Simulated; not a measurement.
**CCl4 (SMILES ClC(Cl)(Cl)Cl): BLYP/def2-SVP**

Aim: the energy change on altering one bond length of CCl4 at BLYP/def2-SVP, from 2 runs. 

Program for the calculation: unnamed code.

29 further runs of the same task are left out: 4 that didn't finish, 25 set aside as unsound or not needed. Runs told in other sessions of the task aren't counted.

**What is known from experiment.**

Q: Where does the vapour absorb in the ultraviolet?

A: Synchrotron photoabsorption at room temperature, with a resolution of a few meV, finds a weak lowest band at 6.156 eV, which the source links to Jahn–Teller distortion of the first excited state [1]. Stronger maxima follow at 7.06 and 8.93 eV, both assigned to valence transitions, although the second may also contain a 4s Rydberg contribution [1]. Earlier absorption spectra quoted there place the 7.06 eV maximum about 0.02 eV lower or higher [1]. The bands at 9.343 and 9.652 eV are of mixed valence and Rydberg character, the latter being the strongest, and a Rydberg band lies at 10.26 eV [1].

Q: What do the core-level spectra show?

A: Soft X-ray absorption of the gas gives chlorine L₃ peaks at 200.35 eV (2p₃/₂ → 7a₁*), 203.15 eV (2p₃/₂ → 8t₂*) and 203.98 eV (Rydberg), and a carbon K-edge peak at 290.91 eV (1s → 8t₂*) [3]. These are fitted components, assigned with the help of earlier literature [3]. The L₂ partners lie 1.6 eV higher [3], so a calculation without spin–orbit coupling should fall roughly 0.5 eV above the L₃ positions.

Q: What are the vibrational frequencies and the rotational constant?

A: Values quoted from earlier experiments are 218.0 cm⁻¹ for the e bend (ν₂), 309.7 cm⁻¹ for the t₂ bend (ν₄), 456.6 cm⁻¹ for the symmetric stretch (ν₁) and 790.6 cm⁻¹ for the asymmetric stretch (ν₃) [3]. Anharmonicity lowers such fundamentals below the harmonic frequencies, but ν₃ is also pushed upwards by Fermi resonance with ν₁ + ν₄, so it is a poor test of a harmonic calculation. The rotational constant, also quoted, is 0.057 cm⁻¹ [3].

Q: What is known of ionisation and positron binding?

A: The second ionisation energy, for removal of a 7t₂ electron, is 12.27 eV; this is an adiabatic value quoted from earlier photoelectron data [1]. Resonant annihilation in the gas gives a positron binding energy of 55 ± 10 meV, the wide error bar reflecting additional uncertainties in the measurement [2].

Sources

[1] "Symmetry Breaking in the Lowest-Lying Excited-State of CCl4: Valence Shell Spectroscopy in the 5.0–10.8 eV Photon Energy Range" (2024, doi:10.3390/molecules29235619)
[2] "Effect of chlorination on positron binding to hydrocarbons: experiment and theory" (2021, arXiv:2104.05338)
[3] "Measurement of Coherent Vibrational Dynamics with X-ray Transient Absorption Spectroscopy Simultaneously at the Carbon K- and Chlorine L$_{2,3}$- Edges" (2024, arXiv:2405.05437)

The runs below aren't set against these values.

**1. The structure to begin with**

The species is CCl4 (5 atoms), meant as a singlet with charge 0. SMILES: `ClC(Cl)(Cl)Cl`. Geometry: relaxed at PBE0-D4/def2-TZVP.

Bond lengths: Cl1–C2 1.763 Å, C2–Cl3 1.763 Å, C2–Cl4 1.763 Å, C2–Cl5 1.763 Å. Angles: Cl1–C2–Cl3 109.5°, Cl1–C2–Cl4 109.5°, Cl1–C2–Cl5 109.5°, Cl3–C2–Cl4 109.5°, Cl3–C2–Cl5 109.5°, Cl4–C2–Cl5 109.5°.

**2. A single-point energy at BLYP/def2-SVP**

molecule.yaml reads:

```yaml
crystal:
  periodic: [false, false, false]
  atoms:
    - {symbol: Cl, position_ang: [-0.668000, 0.146960, 1.624600]}
    - {symbol: C, position_ang: [-0.000030, 0.000120, -0.000100]}
    - {symbol: Cl, position_ang: [1.442040, -1.012680, 0.047270]}
    - {symbol: Cl, position_ang: [-1.198720, -0.733970, -1.063930]}
    - {symbol: Cl, position_ang: [0.424690, 1.599560, -0.607850]}
basis:
  gaussian:
    orbitals: def2-SVP
accuracy: high
output: {orbitals: {seedname: orbitals}}
hamiltonian:
  xc: {name: BLYP}
```

Launch:

```
$ dft run molecule.yaml --threads 1 --pin off --max-ram 3480MiB --events-out events.jsonl --progress --plain --runs-dir runs
```

Output:

```text
Warning: RAYON_NUM_THREADS=1 ignored (pool sized by the plan → 1); use --threads N
Functional definition: BLYP
  name "BLYP"
  parameter beta = 0.0042
  parameter a = 0.04918
  parameter b = 0.132
  parameter c = 0.2533
  parameter d = 0.349
  exchange = b88_x(beta = beta)
  correlation = lyp_c(a = a, b = b, c = c, d = d)
1757 factors; integrals over basis functions are off by at most 3.9e-9 eV
mean field evaluation 1: about -51108.9346 eV, gradient 1.1e1 eV
mean field evaluation 2: about -51109.0149 eV, gradient 9.9e0 eV
mean field evaluation 4: about -51109.2376 eV, gradient 5.5e-1 eV
mean field evaluation 8: about -51109.2288 eV, gradient 1.0e-3 eV
mean field evaluation 16: about -51109.2288 eV, gradient 7.3e-8 eV
mean field -51109.22879391 eV, -1878.2295150966 hartree, gradient 7.3e-8 eV, S^2 0.000000; 0 other end points of the search recorded, 0 dependent functions left out
reference -51109.22883341 eV, -1878.2295165482 hartree; 37, 37 occupied and 49, 49 virtual orbitals, 1757 factors
Total energy: -51109.22883341 eV, -1878.2295165482 hartree
```

Run time: 3 s. Hardware: 1 thread of Intel Xeon 6975P-C (Granite Rapids), shared host; peak memory 0.21 GiB.

**3. The distorted shape**

job.yaml reads:

```yaml
crystal:
  periodic: [false, false, false]
  atoms:
    - {symbol: Cl, position_ang: [-1.001996, 0.220382, 2.436977]}
    - {symbol: C, position_ang: [-0.000030, 0.000120, -0.000100]}
    - {symbol: Cl, position_ang: [1.442040, -1.012680, 0.047270]}
    - {symbol: Cl, position_ang: [-1.198720, -0.733970, -1.063930]}
    - {symbol: Cl, position_ang: [0.424690, 1.599560, -0.607850]}
basis:
  gaussian: {orbitals: def2-SVP}
hamiltonian: {xc: {name: BLYP}}
accuracy: high
output: {orbitals: {seedname: orbitals}}
```

Launch:

```
$ dft run job.yaml --threads 1 --pin off --max-ram 3480MiB --events-out events.jsonl --progress --plain --runs-dir runs
```

Output:

```text
Warning: RAYON_NUM_THREADS=1 ignored (pool sized by the plan → 1); use --threads N
[... 9 set-up lines as earlier in the session ...]
1707 factors; integrals over basis functions are off by at most 3.3e-9 eV
mean field evaluation 1: about -51105.7767 eV, gradient 2.1e1 eV
mean field evaluation 2: about -50976.5442 eV, gradient 1.7e2 eV
mean field evaluation 4: about -51107.6792 eV, gradient 6.4e0 eV
mean field evaluation 8: about -51107.7865 eV, gradient 2.5e-1 eV
mean field evaluation 16: about -51107.7840 eV, gradient 5.2e-5 eV
mean field -51107.78404885 eV, -1878.1764216952 hartree, gradient 3.6e-8 eV, S^2 0.000000; 0 other end points of the search recorded, 0 dependent functions left out
reference -51107.78409058 eV, -1878.1764232284 hartree; 37, 37 occupied and 49, 49 virtual orbitals, 1707 factors
Total energy: -51107.78409058 eV, -1878.1764232284 hartree
```

It took 2.8 s on 1 thread of Intel Xeon 6975P-C (Granite Rapids), shared host; peak memory 0.21 GiB.

**4. Outcome**

Level: BLYP/def2-SVP.

| quantity | value |
| --- | --- |
| first shape: total energy | -1878.22952 Eh |
| first shape: HOMO energy | -7.08 eV |
| first shape: LUMO energy | -1.50 eV |
| first shape: HOMO–LUMO gap | 5.58 eV |
| distorted shape: total energy | -1878.17642 Eh |
| distorted shape: HOMO energy | -6.13 eV |
| distorted shape: LUMO energy | -5.04 eV |
| distorted shape: HOMO–LUMO gap | 1.10 eV |
| energy change with the Cl1–C2 bond stretched from 1.763 to 2.644 Å | 1.445 eV |

In words: One bond (distorted shape) is far stretched, which a spin-restricted single reference describes badly; a broken-symmetry solution may lie lower. With the Cl1–C2 bond stretched from 1.763 to 2.644 Å the energy rises by 1.44 eV (139 kJ/mol). The first shape isn't relaxed at this level, so the change isn't measured from a minimum. A restricted reference can't describe the breaking bond well at this length.
